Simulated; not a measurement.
# AlHO (singlet): correlated methods under varied settings at distance O2–H3 = 1.059 Å

What do other methods and options give for AlHO (singlet) at this geometry, and how long do they take?

The runs use an electronic-structure code, Gaussian basis; the settings change from run to run.

29 further runs of the same task are left out: 16 for a known fault of the program, 8 that didn't finish, 5 set aside as unsound or not needed.

### 1 The system

The geometry derives from a PBE0/def2-TZVP stationary point (not a proven minimum). One bond is set to the value named and the two fragments are kept rigid.

3 atoms, charge 0, spin multiplicity 1.

Atoms are counted from 1 here; the program's logs count them from 0.

Bond lengths: Al1–O2 1.674 Å, O2–H3 1.059 Å. Angles: Al1–O2–H3 180.0°.

As a file:

```
Al    0.0000    0.0000    1.4693
O     0.0000    0.0000   -0.2052
H     0.0000    0.0000   -1.2642
```

### 2 CCSD(T) on RHF/def2-TZVP

File in.yaml:

```yaml
crystal:
  periodic: [false, false, false]
  atoms:
    - {symbol: Al, position_ang: [0.000000, 0.000000, 1.469313]}
    - {symbol: O, position_ang: [0.000000, 0.000000, -0.205157]}
    - {symbol: H, position_ang: [0.000000, 0.000000, -1.264157]}
basis:
  gaussian: {orbitals: def2-TZVP, point_charges: [{charge: 1.00, position_ang: [4.657, 0.410, 0.614]}]}
magnetization: {spin_polarized: false}
correlation: {method: ccsd_t, electrons: outside_noble_gas}
```

Launch:

```sh
$ dft run in.yaml --threads 1 --pin off --events-out ev --progress --plain --max-ram 2393MiB
```

The program printed:

```text
Functional definition: HF
  name "HF"
  cite "Fock, Z. Phys. 61, 126 (1930) doi:10.1007/BF01340294"
  parent pbe
  exchange = exact_x
  correlation = 0
484 factors; integrals over basis functions are off by at most 1.2e-3 eV
mean field evaluation 1: about -8634.5749 eV, gradient 4.2e1 eV
mean field evaluation 2: about -8634.5843 eV, gradient 4.2e1 eV
mean field evaluation 4: about -8637.8468 eV, gradient 2.0e0 eV
mean field evaluation 8: about -8637.8701 eV, gradient 1.3e-1 eV
mean field evaluation 16: about -8635.9139 eV, gradient 3.4e1 eV
mean field -8637.87016180 eV, -317.4358734874 hartree, gradient 1.7e-6 eV, S^2 0.000000; 0 other end points of the search recorded, 0 dependent functions left out
6 core orbitals not correlated: weight in the atoms' cores, before any rotation towards them, 1.000 or more for the frozen orbitals, at most 0.000 for the correlated occupied ones
reference -8637.87016180 eV, -317.4358734874 hartree; 5, 5 occupied and 63, 63 virtual orbitals, 484 factors
second order -8.24995789 eV of doubles, -0.00000000 eV of singles
cycle   1  -8.22617514 eV  change    2.4e-2 eV  update   8.5e-2
cycle   2  -8.48374055 eV  change   -2.6e-1 eV  update   3.2e-2
cycle   3  -8.56662852 eV  change   -8.3e-2 eV  update   1.8e-2
cycle   4  -8.55321215 eV  change    1.3e-2 eV  update   3.5e-3
cycle   5  -8.55292962 eV  change    2.8e-4 eV  update   1.4e-3
cycle   6  -8.55330543 eV  change   -3.8e-4 eV  update   4.4e-4
cycle   7  -8.55297734 eV  change    3.3e-4 eV  update   1.8e-4
cycle   8  -8.55295684 eV  change    2.1e-5 eV  update   5.7e-5
cycle   9  -8.55297619 eV  change   -1.9e-5 eV  update   1.8e-5
cycle  10  -8.55297278 eV  change    3.4e-6 eV  update   5.7e-6
perturbative correction -0.30941973 eV, -0.0113709654 hartree
Total energy: -8646.73255431 eV, -317.7615604049 hartree
```

Wall time 0.87 s (1 thread of Arm Neoverse V2, shared host).

From the report: correlation -8.8624 eV; T1 0.017; largest double amplitude 0.11.

### 3 CCSDT on RHF/6-31++G**

File in.yaml:

```yaml
crystal:
  periodic: [false, false, false]
  atoms:
    - {symbol: Al, position_ang: [0.000000, 0.000000, 1.469313]}
    - {symbol: O, position_ang: [0.000000, 0.000000, -0.205157]}
    - {symbol: H, position_ang: [0.000000, 0.000000, -1.264157]}
basis:
  gaussian: {orbitals: "6-31++G**"}
magnetization: {spin_polarized: false}
correlation: {method: ccsdt, electrons: outside_noble_gas}
```

Same command.

The program printed:

```text
Functional definition: HF
  name "HF"
  cite "Fock, Z. Phys. 61, 126 (1930) doi:10.1007/BF01340294"
  parent pbe
  exchange = exact_x
  correlation = 0
708 factors; integrals over basis functions are off by at most 2.0e-7 eV
mean field evaluation 1: about -8632.8665 eV, gradient 4.2e1 eV
mean field evaluation 2: about -8632.8730 eV, gradient 4.2e1 eV
mean field evaluation 4: about -8636.4183 eV, gradient 2.0e0 eV
mean field evaluation 8: about -8636.4440 eV, gradient 1.2e-1 eV
mean field evaluation 16: about -8636.4336 eV, gradient 4.3e-1 eV
mean field -8636.44410308 eV, -317.3834667962 hartree, gradient 5.2e-6 eV, S^2 0.000000; 0 other end points of the search recorded, 0 dependent functions left out
6 core orbitals not correlated: weight in the atoms' cores, before any rotation towards them, 1.000 or more for the frozen orbitals, at most 0.000 for the correlated occupied ones
reference -8636.44410308 eV, -317.3834667962 hartree; 5, 5 occupied and 37, 37 virtual orbitals, 708 factors
second order -6.64036650 eV of doubles, -0.00000000 eV of singles
cycle   1  -6.69682041 eV  change   -5.6e-2 eV  update   1.0e-1
cycle   2  -7.01417251 eV  change   -3.2e-1 eV  update   5.3e-2
cycle   3  -7.22471107 eV  change   -2.1e-1 eV  update   2.7e-2
cycle   4  -7.21042840 eV  change    1.4e-2 eV  update   7.7e-3
cycle   5  -7.19965688 eV  change    1.1e-2 eV  update   4.2e-3
cycle   6  -7.20251066 eV  change   -2.9e-3 eV  update   1.6e-3
cycle   7  -7.20352378 eV  change   -1.0e-3 eV  update   6.9e-4
cycle   8  -7.20340528 eV  change    1.2e-4 eV  update   3.6e-4
cycle   9  -7.20334221 eV  change    6.3e-5 eV  update   1.3e-4
cycle  10  -7.20348332 eV  change   -1.4e-4 eV  update   6.0e-5
cycle  11  -7.20342671 eV  change    5.7e-5 eV  update   2.7e-5
cycle  12  -7.20342961 eV  change   -2.9e-6 eV  update   1.1e-5
cycle  13  -7.20343175 eV  change   -2.1e-6 eV  update   5.4e-6
cycle  14  -7.20342885 eV  change    2.9e-6 eV  update   2.2e-6
cycle  15  -7.20342751 eV  change    1.3e-6 eV  update   1.1e-6
cycle  16  -7.20342755 eV  change   -3.9e-8 eV  update   4.6e-7
Total energy: -8643.64753063 eV, -317.6481878758 hartree
```

Wall time 2.6 s (1 thread of Arm Neoverse V2, shared host).

From the report: correlation -7.2034 eV; T1 0.019; largest double amplitude 0.07.

### 4 BCCD/def2-SVP

in.yaml, as its differences from that of step 3:

```diff
@@ -7,4 +7,5 @@
 basis:
-  gaussian: {orbitals: "6-31++G**"}
+  gaussian: {orbitals: def2-SVP}
 magnetization: {spin_polarized: false}
-correlation: {method: ccsdt, electrons: outside_noble_gas}
+hamiltonian: {xc: {name: r2SCAN}}
+correlation: {method: bccd, electrons: outside_noble_gas}
```

The command is unchanged.

The program printed:

```text
Functional definition: r2SCAN
  name "r2SCAN"
  cite "Furness, Kaplan, Ning, Perdew & Sun, J. Phys. Chem. Lett. 11, 8208 (2020) doi:10.1021/acs.jpclett.0c02405"
  cite "Furness, Kaplan, Ning, Perdew & Sun, J. Phys. Chem. Lett. 11, 9248 (2020) doi:10.1021/acs.jpclett.0c03077"
  parent r2scan
  parameter k0 = 0.174
  parameter k1 = 0.065
  parameter a1 = 4.9479
  exchange = r2scan_x(k0 = k0, k1 = k1, a1 = a1)
  correlation = r2scan_c
339 factors; integrals over basis functions are off by at most 1.6e-3 eV
mean field evaluation 1: about -8649.4218 eV, gradient 5.6e1 eV
mean field evaluation 2: about -8649.4210 eV, gradient 5.6e1 eV
mean field evaluation 4: about -8654.5321 eV, gradient 1.3e1 eV
mean field evaluation 8: about -8655.2286 eV, gradient 5.2e-1 eV
mean field evaluation 16: about -8655.2298 eV, gradient 1.1e-6 eV
mean field evaluation 32: about -8632.2034 eV, gradient 1.6e1 eV
mean field -8655.22981564 eV, -318.0738289992 hartree, gradient 9.3e-7 eV, S^2 0.000000; 0 other end points of the search recorded, 0 dependent functions left out
6 core orbitals not correlated: weight in the atoms' cores, before any rotation towards them, 1.000 or more for the frozen orbitals, at most 0.000 for the correlated occupied ones
reference -8632.53266955 eV, -317.2397242652 hartree; 5, 5 occupied and 26, 26 virtual orbitals, 339 factors
second order -6.87993924 eV of doubles, -0.19521241 eV of singles
cycle   1  -6.84459723 eV  change    2.3e-1 eV  update   1.0e-1
cycle   2  -7.06752607 eV  change   -2.2e-1 eV  update   5.0e-2
cycle   3  -7.17936139 eV  change   -1.1e-1 eV  update   1.6e-2
cycle   4  -7.18218949 eV  change   -2.8e-3 eV  update   4.3e-3
cycle   5  -7.18099021 eV  change    1.2e-3 eV  update   1.3e-3
cycle   6  -7.18134906 eV  change   -3.6e-4 eV  update   3.5e-4
cycle   7  -7.18125455 eV  change    9.5e-5 eV  update   1.2e-4
cycle   8  -7.18123786 eV  change    1.7e-5 eV  update   4.4e-5
cycle   9  -7.18125627 eV  change   -1.8e-5 eV  update   1.3e-5
cycle  10  -7.18125550 eV  change    7.7e-7 eV  update   3.7e-6
Total energy: -8639.71392505 eV, -317.5036305373 hartree
```

Wall time 1.4 s (1 thread of Arm Neoverse V2, shared host).

From the report: correlation -7.1813 eV; largest double amplitude 0.11.

### 5 CCSD/aug-cc-pVDZ

in.yaml, as its differences from that of step 4:

```diff
@@ -7,5 +7,5 @@
 basis:
-  gaussian: {orbitals: def2-SVP}
-magnetization: {spin_polarized: false}
+  gaussian: {orbitals: aug-cc-pVDZ}
+magnetization: {spin_polarized: true, initial_magnetization: 0}
 hamiltonian: {xc: {name: r2SCAN}}
-correlation: {method: bccd, electrons: outside_noble_gas}
+correlation: {method: ccsd, electrons: valence}
```

Launched as before.

The program printed:

```text
Functional definition: r2SCAN
  name "r2SCAN"
  cite "Furness, Kaplan, Ning, Perdew & Sun, J. Phys. Chem. Lett. 11, 8208 (2020) doi:10.1021/acs.jpclett.0c02405"
  cite "Furness, Kaplan, Ning, Perdew & Sun, J. Phys. Chem. Lett. 11, 9248 (2020) doi:10.1021/acs.jpclett.0c03077"
  parent r2scan
  parameter k0 = 0.174
  parameter k1 = 0.065
  parameter a1 = 4.9479
  exchange = r2scan_x(k0 = k0, k1 = k1, a1 = a1)
  correlation = r2scan_c
575 factors; integrals over basis functions are off by at most 1.1e-3 eV
mean field evaluation 1: about -8651.7874 eV, gradient 4.5e1 eV
mean field evaluation 2: about -8651.7874 eV, gradient 4.5e1 eV
mean field evaluation 4: about -8658.0327 eV, gradient 1.2e1 eV
mean field evaluation 8: about -8659.3259 eV, gradient 1.5e-1 eV
mean field evaluation 16: about -8659.3260 eV, gradient 5.8e-6 eV
mean field evaluation 32: about -8560.3077 eV, gradient 5.5e1 eV
mean field -8659.32603211 eV, -318.2243621780 hartree, gradient 5.8e-6 eV, S^2 0.000000; 0 other end points of the search recorded, 0 dependent functions left out
6 core orbitals not correlated: weight in the atoms' cores, before any rotation towards them, 1.000 or more for the frozen orbitals, at most 0.000 for the correlated occupied ones
reference -8636.73773791 eV, -317.3942576771 hartree; 5, 5 occupied and 48, 48 virtual orbitals, 575 factors
second order -7.42206697 eV of doubles, -0.17956901 eV of singles
cycle   1  -7.32402358 eV  change    2.7e-1 eV  update   1.0e-1
cycle   2  -7.58937829 eV  change   -2.7e-1 eV  update   4.7e-2
cycle   3  -7.69463455 eV  change   -1.1e-1 eV  update   1.6e-2
cycle   4  -7.69548738 eV  change   -8.5e-4 eV  update   4.4e-3
cycle   5  -7.69518056 eV  change    3.1e-4 eV  update   1.5e-3
cycle   6  -7.69573514 eV  change   -5.5e-4 eV  update   5.6e-4
cycle   7  -7.69571350 eV  change    2.2e-5 eV  update   2.0e-4
cycle   8  -7.69571411 eV  change   -6.1e-7 eV  update   7.1e-5
cycle   9  -7.69575864 eV  change   -4.5e-5 eV  update   2.9e-5
cycle  10  -7.69576404 eV  change   -5.4e-6 eV  update   7.1e-6
Total energy: -8644.43350195 eV, -317.6770717893 hartree
```

Wall time 3.9 s (1 thread of Arm Neoverse V2, shared host).

From the report: ⟨S²⟩ of the determinant 0.000 (pure singlet: 0.00); correlation -7.6958 eV; T1 0.014; largest double amplitude 0.09. The orbitals are Kohn-Sham ones, so correlation energy and T1 don't compare with those on Hartree-Fock orbitals.

### 6 CCSD on RHF/aug-cc-pVDZ

in.yaml, as its differences from that of step 5:

```diff
@@ -8,4 +8,4 @@
   gaussian: {orbitals: aug-cc-pVDZ}
-magnetization: {spin_polarized: true, initial_magnetization: 0}
-hamiltonian: {xc: {name: r2SCAN}}
-correlation: {method: ccsd, electrons: valence}
+magnetization: {spin_polarized: false}
+correlation: {method: ccsd, electrons: outside_noble_gas}
+accuracy: high
```

The command is unchanged.

The program printed:

```text
Functional definition: HF
  name "HF"
  cite "Fock, Z. Phys. 61, 126 (1930) doi:10.1007/BF01340294"
  parent pbe
  exchange = exact_x
  correlation = 0
1038 factors; integrals over basis functions are off by at most 3.5e-9 eV
mean field evaluation 1: about -8633.3940 eV, gradient 4.2e1 eV
mean field evaluation 2: about -8633.3967 eV, gradient 4.2e1 eV
mean field evaluation 4: about -8636.9951 eV, gradient 2.0e0 eV
mean field evaluation 8: about -8637.0223 eV, gradient 1.1e-4 eV
mean field evaluation 16: about -8636.9918 eV, gradient 2.0e0 eV
mean field -8637.02230121 eV, -317.4047151856 hartree, gradient 1.6e-8 eV, S^2 0.000000; 0 other end points of the search recorded, 0 dependent functions left out
6 core orbitals not correlated: weight in the atoms' cores, before any rotation towards them, 1.000 or more for the frozen orbitals, at most 0.000 for the correlated occupied ones
reference -8637.02230121 eV, -317.4047151856 hartree; 5, 5 occupied and 48, 48 virtual orbitals, 1038 factors
second order -7.10206405 eV of doubles, -0.00000000 eV of singles
cycle   1  -7.15541437 eV  change   -5.3e-2 eV  update   9.3e-2
cycle   2  -7.40193984 eV  change   -2.5e-1 eV  update   3.3e-2
cycle   3  -7.48924919 eV  change   -8.7e-2 eV  update   1.9e-2
cycle   4  -7.48192590 eV  change    7.3e-3 eV  update   3.5e-3
cycle   5  -7.48119132 eV  change    7.3e-4 eV  update   1.6e-3
cycle   6  -7.48191594 eV  change   -7.2e-4 eV  update   4.6e-4
cycle   7  -7.48166445 eV  change    2.5e-4 eV  update   2.0e-4
cycle   8  -7.48156596 eV  change    9.8e-5 eV  update   7.3e-5
cycle   9  -7.48158901 eV  change   -2.3e-5 eV  update   2.7e-5
cycle  10  -7.48159702 eV  change   -8.0e-6 eV  update   8.1e-6
cycle  11  -7.48159419 eV  change    2.8e-6 eV  update   2.5e-6
cycle  12  -7.48159626 eV  change   -2.1e-6 eV  update   8.6e-7
cycle  13  -7.48159621 eV  change    4.9e-8 eV  update   2.9e-7
cycle  14  -7.48159630 eV  change   -8.8e-8 eV  update   9.5e-8
cycle  15  -7.48159639 eV  change   -9.0e-8 eV  update   3.8e-8
cycle  16  -7.48159638 eV  change    7.3e-9 eV  update   2.4e-8
cycle  17  -7.48159609 eV  change    2.9e-7 eV  update   1.1e-7
cycle  18  -7.48159601 eV  change    7.9e-8 eV  update   3.7e-8
cycle  19  -7.48159599 eV  change    2.2e-8 eV  update   1.2e-8
cycle  20  -7.48159598 eV  change    4.8e-9 eV  update   4.1e-9
cycle  21  -7.48159598 eV  change  -1.7e-10 eV  update   1.5e-9
cycle  22  -7.48159599 eV  change  -5.8e-10 eV  update  5.5e-10
Total energy: -8644.50389720 eV, -317.6796587669 hartree
```

Run time: 1.2 s. Hardware: 1 thread of Arm Neoverse V2, shared host.

From the report: correlation -7.4816 eV; T1 0.019; largest double amplitude 0.09.

### 7 MRCISD+Q(8,7)/6-31G

File in.yaml:

```yaml
crystal:
  periodic: [false, false, false]
  atoms:
    - {symbol: Al, position_ang: [0.000000, 0.000000, 1.469313]}
    - {symbol: O, position_ang: [0.000000, 0.000000, -0.205157]}
    - {symbol: H, position_ang: [0.000000, 0.000000, -1.264157]}
basis:
  gaussian: {orbitals: 6-31G, fitting: {mean_field: def2-universal-jkfit}}
correlation: {method: fic_mrcisd_q, electrons: all, active_space: {window: {electrons: 8, orbitals: 7}}}
scf: {lower_state_search: off}
```

Launched as before.

The program printed:

```text
Functional definition: HF
  name "HF"
  cite "Fock, Z. Phys. 61, 126 (1930) doi:10.1007/BF01340294"
  parent pbe
  exchange = exact_x
  correlation = 0
these checks for a lower state are left out or cut short: stability, starts, cluster_reference, orbital_swaps, neighbouring_geometries, increment
223 factors; integrals over basis functions are off by at most 3.1e-2 eV
mean field evaluation 1: about -8632.6164 eV, gradient 3.7e1 eV
mean field evaluation 2: about -8633.8723 eV, gradient 3.0e1 eV
mean field evaluation 4: about -8635.4594 eV, gradient 2.8e-1 eV
mean field -8635.46011053 eV, -317.3473057369 hartree, gradient 2.8e-6 eV, S^2 0.000000; 0 other end points of the search recorded, 0 dependent functions left out
reference -8635.46011053 eV, -317.3473057369 hartree; 11, 11 occupied and 13, 13 virtual orbitals, 223 factors
state -8638.03197293 eV, -317.4418199369 hartree
contracted CI cycle   1: correlation 0.00000000 eV, 0.0000000000 hartree, residual 1.30e1 eV
contracted CI cycle   2: correlation -1.86282928 eV, -0.0684577132 hartree, residual 3.47e0 eV
contracted CI cycle   3: correlation -2.07897082 eV, -0.0764007686 hartree, residual 1.64e0 eV
contracted CI cycle   4: correlation -2.13085838 eV, -0.0783076013 hartree, residual 8.83e-1 eV
contracted CI cycle   5: correlation -2.14390674 eV, -0.0787871196 hartree, residual 4.29e-1 eV
contracted CI cycle   6: correlation -2.14672823 eV, -0.0788908073 hartree, residual 1.88e-1 eV
contracted CI cycle   7: correlation -2.14719187 eV, -0.0789078458 hartree, residual 6.74e-2 eV
contracted CI cycle   8: correlation -2.14725429 eV, -0.0789101397 hartree, residual 2.62e-2 eV
contracted CI cycle   9: correlation -2.14726401 eV, -0.0789104968 hartree, residual 1.01e-2 eV
contracted CI cycle  10: correlation -2.14726536 eV, -0.0789105465 hartree, residual 3.87e-3 eV
contracted CI cycle  11: correlation -2.14726559 eV, -0.0789105549 hartree, residual 1.74e-3 eV
state -8638.03197293 eV, -317.4418199369 hartree; corrected -8640.30543622 eV, -317.5253681717 hartree
Total energy: -8640.30543622 eV, -317.5253681717 hartree
Checks for a lower state left out: stability, starts, cluster_reference, orbital_swaps, neighbouring_geometries, increment
```

It took 1.3 s on 1 thread of Arm Neoverse V2, shared host.

From the report: 321 determinants; active occupations 2.00, 1.98, 1.98, 1.97, 0.03, 0.02, 0.02.

### 8 BCCD(T) on RHF/def2-SVPD

File in.yaml:

```yaml
crystal:
  periodic: [false, false, false]
  atoms:
    - {symbol: Al, position_ang: [0.000000, 0.000000, 1.469313]}
    - {symbol: O, position_ang: [0.000000, 0.000000, -0.205157]}
    - {symbol: H, position_ang: [0.000000, 0.000000, -1.264157]}
basis:
  gaussian: {orbitals: def2-SVPD}
magnetization: {spin_polarized: false}
correlation: {method: bccd_t, electrons: all, diis_vectors: 2}
output: {forces: true}
```

Launched as before.

The program printed:

```text
Functional definition: HF
  name "HF"
  cite "Fock, Z. Phys. 61, 126 (1930) doi:10.1007/BF01340294"
  parent pbe
  exchange = exact_x
  correlation = 0
512 factors; integrals over basis functions are off by at most 1.5e-3 eV
mean field evaluation 1: about -8629.9790 eV, gradient 3.9e1 eV
mean field evaluation 2: about -8629.9823 eV, gradient 3.9e1 eV
mean field evaluation 4: about -8633.0751 eV, gradient 1.9e0 eV
mean field evaluation 8: about -8633.0986 eV, gradient 1.1e-1 eV
mean field evaluation 16: about -8633.0914 eV, gradient 4.1e-1 eV
mean field -8633.09870252 eV, -317.2605255933 hartree, gradient 1.4e-6 eV, S^2 0.000000; 0 other end points of the search recorded, 0 dependent functions left out
reference -8633.09870252 eV, -317.2605255933 hartree; 11, 11 occupied and 44, 44 virtual orbitals, 512 factors
second order -7.30766453 eV of doubles, -0.00000000 eV of singles
cycle   1  -7.33898471 eV  change   -3.1e-2 eV  update   9.4e-2
cycle   2  -7.56964058 eV  change   -2.3e-1 eV  update   3.6e-2
cycle   3  -7.66087917 eV  change   -9.1e-2 eV  update   2.1e-2
cycle   4  -7.64655398 eV  change    1.4e-2 eV  update   4.4e-3
cycle   5  -7.65069055 eV  change   -4.1e-3 eV  update   1.4e-3
cycle   6  -7.64884043 eV  change    1.9e-3 eV  update   7.0e-4
cycle   7  -7.64853652 eV  change    3.0e-4 eV  update   2.6e-4
cycle   8  -7.64840682 eV  change    1.3e-4 eV  update   1.4e-4
cycle   9  -7.64817472 eV  change    2.3e-4 eV  update   5.9e-5
cycle  10  -7.64818420 eV  change   -9.5e-6 eV  update   2.2e-5
cycle  11  -7.64814924 eV  change    3.5e-5 eV  update   1.0e-5
cycle  12  -7.64815132 eV  change   -2.1e-6 eV  update   4.6e-6
perturbative correction -0.25416459 eV, -0.0093403764 hartree
the calculation of the forces begins
Total energy: -8641.00101844 eV, -317.5509303467 hartree
Atom 0 at     0.000000     0.000000     1.469313 Å, force    -0.000000    -0.000000     1.063856 eV/Å
Atom 1 at     0.000000     0.000000    -0.205157 Å, force     0.000000     0.000000    -5.230973 eV/Å
Atom 2 at     0.000000     0.000000    -1.264157 Å, force    -0.000000     0.000000     4.167117 eV/Å
Dipole moment:     0.000000     0.000000    -0.226155 e Å
```

Wall time 5.5 s (1 thread of Arm Neoverse V2, shared host).

From the report: correlation -7.9023 eV; largest double amplitude 0.11.

(Part 1 of 2 ends here.)
